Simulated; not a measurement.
**AlH₃+ (doublet): one geometry, many settings**

What do other methods and options give for AlH₃+ (doublet) at this geometry, and how long do they take?

Program: an electronic-structure code, Gaussian basis. Level of theory: the settings change from run to run. These are calculated values, not measurements.

28 further runs of the same task are left out: 6 for a known fault of the program, 8 that didn't finish, 14 set aside as unsound or not needed.

### 1 The system

The geometry is a PBE0/def2-TZVP stationary point (not a proven minimum) of the parent state, kept for this charge and spin.

4 atoms, charge 1, spin multiplicity 2.

Atoms are counted from 1 here; the program's logs count them from 0.

Bond lengths: Al1–H2 1.590 Å, Al1–H3 1.843 Å, Al1–H4 1.843 Å, H3–H4 0.841 Å. Angles: H2–Al1–H3 101.8°, H2–Al1–H4 101.8°, H3–Al1–H4 26.4°, Al1–H3–H4 76.8°, Al1–H4–H3 76.8°.

### 2 CASSCF(1,9)/6-31++G**

The input, in.yaml:

```yaml
crystal:
  periodic: [false, false, false]
  atoms:
    - {symbol: Al, position_ang: [0.000000, 0.074413, -0.095633]}
    - {symbol: H, position_ang: [0.000000, -1.372409, -0.753982]}
    - {symbol: H, position_ang: [0.420650, -0.309773, 1.656991]}
    - {symbol: H, position_ang: [-0.420650, -0.309773, 1.656991]}
basis:
  gaussian: {orbitals: "6-31++G**", point_charges: [{charge: -0.50, position_ang: [4.447, 0.117, 0.578]}]}
total_charge: 1
magnetization: {spin_polarized: false, initial_magnetization: 1}
correlation: {active_space: {window: {electrons: 1, orbitals: 9}}}
accuracy: high
```

Started as:

```bash
$ dft run in.yaml --threads 1 --pin off --events-out ev --progress --plain --max-ram 2393MiB
```

The log of the run:

```text
Functional definition: HF
  name "HF"
  cite "Fock, Z. Phys. 61, 126 (1930) doi:10.1007/BF01340294"
  parent pbe
  exchange = exact_x
  correlation = 0
776 factors; integrals over basis functions are off by at most 3.8e-9 eV
mean field evaluation 1: about -6621.0448 eV, gradient 7.8e0 eV
mean field evaluation 2: about -6621.0471 eV, gradient 7.8e0 eV
mean field evaluation 4: about -6621.7836 eV, gradient 7.7e-1 eV
mean field evaluation 8: about -6621.7979 eV, gradient 1.2e-3 eV
mean field -6621.79791379 eV, -243.3465849158 hartree, gradient 8.5e-9 eV, S^2 0.750000; 0 other end points of the search recorded, 0 dependent functions left out
reference -6621.79791379 eV, -243.3465849158 hartree; 8, 7 occupied and 33, 34 virtual orbitals, 776 factors
state -6621.79791379 eV, -243.3465849158 hartree
Total energy: -6621.79791379 eV, -243.3465849158 hartree
```

Wall time 0.87 s (1 thread of Arm Neoverse V2, shared host).

From the report: 9 determinants; active occupations 1.00, 0.00, 0.00, 0.00, 0.00, 0.00, 0.00, 0.00, 0.00. 

### 3 CCSDT on ROHF/def2-mTZVP

in.yaml, as its differences from that of step 2:

```diff
@@ -8,6 +8,7 @@
 basis:
-  gaussian: {orbitals: "6-31++G**", point_charges: [{charge: -0.50, position_ang: [4.447, 0.117, 0.578]}]}
+  gaussian: {orbitals: def2-mTZVP}
 total_charge: 1
 magnetization: {spin_polarized: false, initial_magnetization: 1}
-correlation: {active_space: {window: {electrons: 1, orbitals: 9}}}
+correlation: {method: ccsdt, electrons: outside_noble_gas}
 accuracy: high
+scf: {omitted_lower_state_checks: [cluster_reference]}
```

The command is unchanged.

The log of the run (excerpt; [...] marks lines left out):

```text
Functional definition: HF
  name "HF"
  cite "Fock, Z. Phys. 61, 126 (1930) doi:10.1007/BF01340294"
  parent pbe
[...]
567 factors; integrals over basis functions are off by at most 3.9e-9 eV
[...]
mean field -6620.30938533 eV, -243.2918825039 hartree, gradient 2.3e-8 eV, S^2 0.750000; 0 other end points of the search recorded, 0 dependent functions left out
5 core orbitals not correlated: weight in the atoms' cores, before any rotation towards them, 1.000 or more for the frozen orbitals, at most 0.000 for the correlated occupied ones
reference -6620.30938533 eV, -243.2918825039 hartree; 3, 2 occupied and 23, 24 virtual orbitals, 567 factors
second order -1.17330653 eV of doubles, -0.01372799 eV of singles
cycle   1  -1.49625668 eV  change   -3.1e-1 eV  update   5.2e-2
[...]
cycle  21  -1.72452492 eV  change   4.0e-10 eV  update  3.4e-10
Total energy: -6622.03391025 eV, -243.3552576259 hartree
Checks for a lower state left out: cluster_reference
```

Wall time 1.3 s (1 thread of Arm Neoverse V2, shared host).

From the report: correlation -1.7245 eV; T1 0.031; largest double amplitude 0.05.

### 4 CCSDT on ROHF/6-31G

in.yaml, as its differences from that of step 3:

```diff
@@ -8,7 +8,6 @@
 basis:
-  gaussian: {orbitals: def2-mTZVP}
+  gaussian: {orbitals: 6-31G}
 total_charge: 1
 magnetization: {spin_polarized: false, initial_magnetization: 1}
-correlation: {method: ccsdt, electrons: outside_noble_gas}
-accuracy: high
-scf: {omitted_lower_state_checks: [cluster_reference]}
+correlation: {method: ccsdt, electrons: all}
+scf: {lower_state_search: light}
```

Same command.

The log of the run (excerpt; [...] marks lines left out):

```text
Functional definition: HF
  name "HF"
  cite "Fock, Z. Phys. 61, 126 (1930) doi:10.1007/BF01340294"
  parent pbe
[...]
404 factors; integrals over basis functions are off by at most 1.2e-7 eV
[...]
mean field -6619.28096937 eV, -243.2540889146 hartree, gradient 2.0e-6 eV, S^2 0.750000; 1 other end points of the search recorded, 0 dependent functions left out
determinant -6619.28096937 eV, -243.2540889146 hartree, with singles and doubles -6620.89031481 eV, -243.3132312686 hartree
determinant -6616.82087992 eV, -243.1636822946 hartree, with singles and doubles -6618.71590803 eV, -243.2333232935 hartree
reference -6619.28096937 eV, -243.2540889146 hartree; 8, 7 occupied and 11, 12 virtual orbitals, 404 factors
second order -1.09625862 eV of doubles, -0.01189957 eV of singles
cycle   1  -1.40881344 eV  change   -3.0e-1 eV  update   5.2e-2
[...]
cycle  11  -1.63201858 eV  change   -1.6e-7 eV  update   1.8e-6
Total energy: -6620.91298795 eV, -243.3140644911 hartree
```

Run time: 1.5 s. Hardware: 1 thread of Arm Neoverse V2, shared host.

From the report: correlation -1.6320 eV; T1 0.017; largest double amplitude 0.05.

### 5 MRCISD+Q(relaxed)(1,4)/cc-pVDZ

in.yaml, as its differences from that of step 4:

```diff
@@ -8,6 +8,6 @@
 basis:
-  gaussian: {orbitals: 6-31G}
+  gaussian: {orbitals: cc-pVDZ}
 total_charge: 1
 magnetization: {spin_polarized: false, initial_magnetization: 1}
-correlation: {method: ccsdt, electrons: all}
-scf: {lower_state_search: light}
+hamiltonian: {pseudopotentials: {relativity: scalar}}
+correlation: {method: fic_mrcisd_q_relaxed, electrons: outside_noble_gas, active_space: {window: {electrons: 1, orbitals: 4}, states: [{multiplicity: 2, weights: [1, 0.5, 1, 1]}]}}
```

Launched as before.

The log of the run (excerpt; [...] marks lines left out):

```text
Functional definition: HF
  name "HF"
  cite "Fock, Z. Phys. 61, 126 (1930) doi:10.1007/BF01340294"
  parent pbe
[...]
610 factors; integrals over basis functions are off by at most 1.9e-7 eV
[...]
mean field -6631.23824837 eV, -243.6935108129 hartree, gradient 1.6e-6 eV, S^2 0.750000; 0 other end points of the search recorded, 0 dependent functions left out
reference -6631.23824837 eV, -243.6935108129 hartree; 8, 7 occupied and 25, 26 virtual orbitals, 610 factors
state -6631.14083028 eV, -243.6899307640 hartree
state -6628.75264467 eV, -243.6021665618 hartree
state -6625.52907657 eV, -243.4837026189 hartree
state -6623.58019910 eV, -243.4120826931 hartree
contracted CI cycle   1: correlation 0.00000000 eV, 0.0000000000 hartree, residual 1.09e1 eV
contracted CI cycle   2: correlation -2.15447802 eV, -0.0791756068 hartree, residual 1.87e0 eV
[...]
contracted CI cycle   9: correlation -2.71656078 eV, -0.0998317673 hartree, residual 6.09e-2 eV
contracted CI cycle  10: correlation -2.71666826 eV, -0.0998357172 hartree, residual 2.85e-2 eV
contracted CI cycle  11: correlation -2.71669356 eV, -0.0998366467 hartree, residual 1.21e-2 eV
contracted CI cycle  12: correlation -2.71669787 eV, -0.0998368054 hartree, residual 4.69e-3 eV
contracted CI cycle  13: correlation -2.71669817 eV, -0.0998368165 hartree, residual 2.38e-3 eV
contracted CI cycle  14: correlation -2.71669840 eV, -0.0998368249 hartree, residual 3.14e-3 eV
contracted CI cycle  15: correlation -2.71669830 eV, -0.0998368212 hartree, residual 5.58e-4 eV
contracted CI cycle  16: correlation -2.71669831 eV, -0.0998368215 hartree, residual 2.31e-4 eV
contracted CI cycle  17: correlation -2.71669831 eV, -0.0998368215 hartree, residual 7.93e-5 eV
state -6623.58019910 eV, -243.4120826931 hartree; corrected -6626.73132316 eV, -243.5278843663 hartree
Total energy: -6629.77977176 eV, -243.6399127861 hartree
Relativity: scalar
```

Wall time 1.2 s (1 thread of Arm Neoverse V2, shared host).

From the report: 2 determinants; active occupations (of the averaged states) 0.29, 0.29, 0.29, 0.14.

### 6 HF/def2-SVPD

The input, in.yaml:

```yaml
crystal:
  periodic: [false, false, false]
  atoms:
    - {symbol: Al, position_ang: [0.000000, 0.074413, -0.095633]}
    - {symbol: H, position_ang: [0.000000, -1.372409, -0.753982]}
    - {symbol: H, position_ang: [0.420650, -0.309773, 1.656991]}
    - {symbol: H, position_ang: [-0.420650, -0.309773, 1.656991]}
basis:
  gaussian: {orbitals: def2-SVPD}
total_charge: 1
magnetization: {spin_polarized: true, initial_magnetization: 1}
hamiltonian: {xc: hf}
scf: {lower_state_search: off}
output: {orbitals: {seedname: orbitals}}
```

Launched as before.

The log of the run:

```text
Functional definition: HF
  name "HF"
  cite "Fock, Z. Phys. 61, 126 (1930) doi:10.1007/BF01340294"
  parent pbe
  exchange = exact_x
  correlation = 0
these checks for a lower state are left out or cut short: stability, starts, cluster_reference, orbital_swaps, neighbouring_geometries, increment
476 factors; their error is unknown
mean field evaluation 1: about -6617.3587 eV, gradient 6.8e0 eV
mean field evaluation 2: about -6617.9756 eV, gradient 2.4e0 eV
mean field evaluation 4: about -6618.1047 eV, gradient 2.3e-1 eV
mean field evaluation 8: about -6618.1070 eV, gradient 4.9e-2 eV
mean field evaluation 16: about -6618.4345 eV, gradient 1.7e-6 eV
mean field -6618.43447967 eV, -243.2229809919 hartree, gradient 1.7e-6 eV, S^2 0.757948; 0 other end points of the search recorded, 0 dependent functions left out
reference -6618.43447967 eV, -243.2229809919 hartree; 8, 7 occupied and 40, 41 virtual orbitals, 476 factors
Total energy: -6618.43447967 eV, -243.2229809919 hartree
Checks for a lower state left out: stability, starts, cluster_reference, orbital_swaps, neighbouring_geometries, increment
```

It took 0.12 s on 1 thread of Arm Neoverse V2, shared host.

From the report: ⟨S²⟩ of the determinant 0.758 (pure doublet: 0.75).

### 7 CCSDT(Q)/B on UHF/def2-mTZVP

in.yaml, as its differences from that of step 6:

```diff
@@ -8,7 +8,6 @@
 basis:
-  gaussian: {orbitals: def2-SVPD}
+  gaussian: {orbitals: def2-mTZVP}
 total_charge: 1
 magnetization: {spin_polarized: true, initial_magnetization: 1}
-hamiltonian: {xc: hf}
-scf: {lower_state_search: off}
-output: {orbitals: {seedname: orbitals}}
+correlation: {method: ccsdt_q_b, electrons: valence}
+output: {forces: true}
```

The command is unchanged.

The log of the run (excerpt; [...] marks lines left out):

```text
Functional definition: HF
  name "HF"
  cite "Fock, Z. Phys. 61, 126 (1930) doi:10.1007/BF01340294"
  parent pbe
[...]
521 factors; integrals over basis functions are off by at most 1.8e-7 eV
[...]
mean field -6620.34696518 eV, -243.2932635381 hartree, gradient 5.1e-6 eV, S^2 0.758913; 1 other end points of the search recorded, 0 dependent functions left out
determinant -6620.34696518 eV, -243.2932635381 hartree, with singles and doubles -6622.00681258 eV, -243.3542618050 hartree
determinant -6618.05852304 eV, -243.2091648406 hartree, with singles and doubles -6619.85509367 eV, -243.2751875936 hartree
5 core orbitals not correlated: weight in the atoms' cores, before any rotation towards them, 1.000 or more for the frozen orbitals, at most 0.000 for the correlated occupied ones
reference -6620.34696518 eV, -243.2932635381 hartree; 3, 2 occupied and 23, 24 virtual orbitals, 521 factors
second order -1.16779070 eV of doubles, -0.00000000 eV of singles
cycle   1  -1.47372801 eV  change   -3.1e-1 eV  update   5.1e-2
[...]
cycle  14  -1.68847081 eV  change    1.3e-7 eV  update   1.1e-7
perturbative correction -0.00011014 eV, -0.0000040474 hartree
[...]
Total energy: -6622.03554612 eV, -243.3553177431 hartree
Atom 0 at     0.000000     0.074413    -0.095633 Å, force    -0.000000     0.576375    -2.088045 eV/Å
Atom 1 at     0.000000    -1.372409    -0.753982 Å, force    -0.000000    -0.055018     0.070883 eV/Å
Atom 2 at     0.420650    -0.309773     1.656991 Å, force    -2.029963    -0.260678     1.008581 eV/Å
Atom 3 at    -0.420650    -0.309773     1.656991 Å, force     2.029963    -0.260678     1.008581 eV/Å
Dipole moment:     0.000000     0.062728     0.391675 e Å
```

Run time: 8.5 s. Hardware: 1 thread of Arm Neoverse V2, shared host.

From the report: ⟨S²⟩ of the determinant 0.759 (pure doublet: 0.75); correlation -1.6886 eV; T1 0.019; largest double amplitude 0.05.

### 8 CCSD(T) on ROHF/def2-TZVP

in.yaml, as its differences from that of step 7:

```diff
@@ -8,6 +8,6 @@
 basis:
-  gaussian: {orbitals: def2-mTZVP}
+  gaussian: {orbitals: def2-TZVP}
 total_charge: 1
-magnetization: {spin_polarized: true, initial_magnetization: 1}
-correlation: {method: ccsdt_q_b, electrons: valence}
-output: {forces: true}
+magnetization: {spin_polarized: false, initial_magnetization: 1}
+correlation: {method: ccsd_t, electrons: outside_noble_gas, diis_vectors: 4}
+scf: {lower_state_search: light}
```

The command is unchanged.

The log of the run (excerpt; [...] marks lines left out):

```text
Functional definition: HF
  name "HF"
  cite "Fock, Z. Phys. 61, 126 (1930) doi:10.1007/BF01340294"
  parent pbe
[...]
376 factors; integrals over basis functions are off by at most 9.2e-4 eV
[...]
mean field -6620.70199073 eV, -243.3063104862 hartree, gradient 1.6e-6 eV, S^2 0.750000; 1 other end points of the search recorded, 0 dependent functions left out
determinant -6620.70199073 eV, -243.3063104862 hartree, with singles and doubles -6623.08540495 eV, -243.3938993435 hartree
determinant -6618.26931281 eV, -243.2169112216 hartree, with singles and doubles -6621.03277828 eV, -243.3184667047 hartree
5 core orbitals not correlated: weight in the atoms' cores, before any rotation towards them, 1.000 or more for the frozen orbitals, at most 0.000 for the correlated occupied ones
reference -6620.70199073 eV, -243.3063104862 hartree; 3, 2 occupied and 47, 48 virtual orbitals, 376 factors
second order -1.76118005 eV of doubles, -0.01530805 eV of singles
cycle   1  -2.32395034 eV  change   -1.5e-1 eV  update   2.1e-2
[...]
cycle  10  -2.34070480 eV  change    7.6e-7 eV  update   2.8e-6
perturbative correction -0.03051315 eV, -0.0011213377 hartree
Total energy: -6623.07320868 eV, -243.3934511387 hartree
```

Run time: 0.84 s. Hardware: 1 thread of Arm Neoverse V2, shared host.

From the report: correlation -2.3712 eV; T1 0.026; largest double amplitude 0.04.

### 9 NEVPT4(SD)(3,5)/def2-mTZVP

in.yaml, as its differences from that of step 8:

```diff
@@ -8,6 +8,6 @@
 basis:
-  gaussian: {orbitals: def2-TZVP}
+  gaussian: {orbitals: def2-mTZVP}
 total_charge: 1
 magnetization: {spin_polarized: false, initial_magnetization: 1}
-correlation: {method: ccsd_t, electrons: outside_noble_gas, diis_vectors: 4}
-scf: {lower_state_search: light}
+hamiltonian: {pseudopotentials: {relativity: scalar}}
+correlation: {method: fic_nevpt4_sd, electrons: outside_noble_gas, active_space: {window: {electrons: 3, orbitals: 5}, states: [{multiplicity: 2, weights: [0.5, 0.5, 1, 1]}, {multiplicity: 4, weights: [1]}]}}
```

Launched as before.

The log of the run (excerpt; [...] marks lines left out):

```text
Functional definition: HF
  name "HF"
  cite "Fock, Z. Phys. 61, 126 (1930) doi:10.1007/BF01340294"
  parent pbe
[...]
521 factors; integrals over basis functions are off by at most 1.8e-7 eV
[...]
mean field -6631.06880369 eV, -243.6872838357 hartree, gradient 1.9e-6 eV, S^2 0.750000; 0 other end points of the search recorded, 0 dependent functions left out
reference -6631.06880369 eV, -243.6872838357 hartree; 8, 7 occupied and 23, 24 virtual orbitals, 521 factors
state -6631.51948133 eV, -243.7038459337 hartree
state -6629.30792091 eV, -243.6225725871 hartree
state -6626.54771739 eV, -243.5211369787 hartree
state -6626.18017347 eV, -243.5076299888 hartree
state -6631.51948133 eV, -243.7038459337 hartree; corrected -6632.75207978 eV, -243.7491430912 hartree
state -6629.30792091 eV, -243.6225725871 hartree; corrected -6630.60171393 eV, -243.6701186036 hartree
state -6626.54771739 eV, -243.5211369787 hartree; corrected -6627.87955925 eV, -243.5700812644 hartree
state -6626.18017347 eV, -243.5076299888 hartree; corrected -6627.46824579 eV, -243.5549657736 hartree
state -6626.71978334 eV, -243.5274602856 hartree
state -6626.71978334 eV, -243.5274602856 hartree; corrected -6627.82518210 eV, -243.5680829410 hartree
Total energy: -6628.71247100 eV, -243.6006902066 hartree
Relativity: scalar
```

It took 0.93 s on 1 thread of Arm Neoverse V2, shared host.

From the report: 28 determinants; active occupations (of the averaged states) 1.47, 0.81, 0.41, 0.26, 0.05.

### 10 CCSDT(Q) on ROHF/def2-SVP

The input, in.yaml:

```yaml
crystal:
  periodic: [false, false, false]
  atoms:
    - {symbol: Al, position_ang: [0.000000, 0.074413, -0.095633]}
    - {symbol: H, position_ang: [0.000000, -1.372409, -0.753982]}
    - {symbol: H, position_ang: [0.420650, -0.309773, 1.656991]}
    - {symbol: H, position_ang: [-0.420650, -0.309773, 1.656991]}
basis:
  gaussian: {orbitals: def2-SVP}
total_charge: 1
magnetization: {spin_polarized: false, initial_magnetization: 1}
correlation: {method: ccsdt_q, electrons: outside_noble_gas}
```

Launched as before.

The log of the run (excerpt; [...] marks lines left out):

```text
Functional definition: HF
  name "HF"
  cite "Fock, Z. Phys. 61, 126 (1930) doi:10.1007/BF01340294"
  parent pbe
[...]
549 factors; integrals over basis functions are off by at most 1.8e-7 eV
[...]
mean field -6618.34002944 eV, -243.2195100098 hartree, gradient 2.4e-6 eV, S^2 0.750000; 1 other end points of the search recorded, 0 dependent functions left out
determinant -6618.34002944 eV, -243.2195100098 hartree, with singles and doubles -6620.54151568 eV, -243.3004131370 hartree
determinant -6615.89867765 eV, -243.1297919864 hartree, with singles and doubles -6618.45907767 eV, -243.2238849518 hartree
5 core orbitals not correlated: weight in the atoms' cores, before any rotation towards them, 1.000 or more for the frozen orbitals, at most 0.000 for the correlated occupied ones
reference -6618.34002944 eV, -243.2195100098 hartree; 3, 2 occupied and 25, 26 virtual orbitals, 549 factors
second order -1.61539912 eV of doubles, -0.01418351 eV of singles
cycle   1  -1.99846754 eV  change   -3.7e-1 eV  update   5.0e-2
[...]
cycle  14  -2.21520582 eV  change    3.0e-7 eV  update   1.4e-7
perturbative correction -0.00019631 eV, -0.0000072141 hartree
Total energy: -6620.55543156 eV, -243.3009245361 hartree
```

Wall time 2 s (1 thread of Arm Neoverse V2, shared host).

From the report: correlation -2.2154 eV; T1 0.027; largest double amplitude 0.05.

### 11 All runs side by side

```tsv
level	correlated	functions	energy (eV)	time
CASSCF(1,9)/6-31++G** (beside a point charge)		41	-6621.7979	0.87 s
CCSDT on ROHF/def2-mTZVP	outside noble gas	31	-6622.0339	1.3 s
CCSDT on ROHF/6-31G	all	19	-6620.9130	1.5 s
MRCISD+Q(relaxed)(1,4)/cc-pVDZ (mean of several states, relativity set)	outside noble gas	33	-6629.7798	1.2 s
HF/def2-SVPD		48	-6618.4345	0.12 s
CCSDT(Q)/B on UHF/def2-mTZVP	valence	31	-6622.0355	8.5 s
CCSD(T) on ROHF/def2-TZVP	outside noble gas	55	-6623.0732	0.84 s
NEVPT4(SD)(3,5)/def2-mTZVP (mean of several states, relativity set)	outside noble gas	31	-6628.7125	0.93 s
CCSDT(Q) on ROHF/def2-SVP	outside noble gas	33	-6620.5554	2 s
```

### 12 Summary of results

| quantity | value |
| --- | --- |
| runs | 9 |
| quickest | HF/def2-SVPD, 0.12 s |
| slowest | CCSDT(Q)/B on UHF/def2-mTZVP, 8.5 s |

In words: Total energies in different bases, with other cores or another treatment of relativity can't be set against each other. CCSDT(Q)/B on UHF/def2-mTZVP took 71 times as long as HF/def2-SVPD; the jobs differ in more than the method.
